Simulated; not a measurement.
**TiAl, first-principles data**

TiAl:
```
TiAl
1.0
    2.79454     0.00000     0.00000
    0.00000     2.79454     0.00000
    0.00000     0.00000     4.03889
Ti Al
1 1
Cartesian
  1.39727   1.39727   2.01945
  0.00000   0.00000   0.00000
```

Space group P4/mmm (No. 123), L1₀ or tetragonal B2; conventional cell a = 2.795 Å, b = 2.795 Å, c = 4.039 Å, α = 90.00°, β = 90.00°, γ = 90.00°.

Method: the unnamed program at the PBEsol level (PAW). Geometry: relaxed at this level of theory. Other levels are named where they apply.

**Cell and energy**

- Volume per atom = 15.77 Å³
- Density = 3.94 g/cm³
- Formation energy from the elements (no fitted shifts) = -0.40 eV/atom

**Electronic structure**

Electronic character: metallic (no gap)
Density of states at the Fermi level: 0.89 states/eV per atom (mean over ±0.08 eV)

**Mechanics**

* **Bulk modulus (Birch–Murnaghan fit)**: 120 GPa
* **Pressure derivative B′**: 3.9
* **Elastic constants (relaxed ions, GPa)**: C11 = 206, C12 = 63.2, C13 = 92.2, C33 = 176, C44 = 120, C66 = 39.4
* **Mechanical stability**: stable (all eigenvalues of C positive)
* **Hill bulk and shear moduli**: 120 and 70.6 GPa
* **Young's modulus**: 177 GPa
* **Poisson's ratio**: 0.25
* **Debye temperature from the elastic constants**: 558 K

**Phonons**

- Highest zone-centre frequency: 38.7 meV
- Zone-centre stability: no imaginary mode at Γ
- Dynamical stability on the path: stable (no imaginary branch)
- Zero-point energy: 45.0 meV/atom
- Vibrational entropy at 300 K: 23.9 J/(K·mol of atoms)

Measured values beside these (the calculation is for a static lattice, so differences also hold thermal and zero-point effects unless the basis says static lattice):

```tsv
quantity	measured	PBEsol	basis and source
c (Å)	4.077	4.039	temperature not stated; as given in Rajendra R. Zope, Y. Mishin, Physical review. B, Condensed matter (2003), arXiv:cond-mat/0306298
ΔH_f (eV/atom)	-0.38	-0.40	temperature not stated; as given in Rajendra R. Zope, Y. Mishin, Physical review. B, Condensed matter (2003), arXiv:cond-mat/0306298
```

The PBEsol relaxation kept the symmetry of its start. The run is not spin-polarised. As this level gives no gap, shear constants depend on the k-mesh and smearing (Fermi–Dirac, 0.1 eV here). As this level gives no gap, phonon frequencies hold no LO–TO term and depend on the k-mesh and smearing (Fermi–Dirac, 0.1 eV here). Axis ratios of metals converge slowly with the k-mesh, so a and c are less sure than the volume. The references are the lowest solids computed at this level, not always the standard phases.

Potentials: the earlier of the program's two PAW sets. The files were generated under PBE; for other functionals the program regenerates the frozen cores, and for LDA and PBEsol the local potential too.
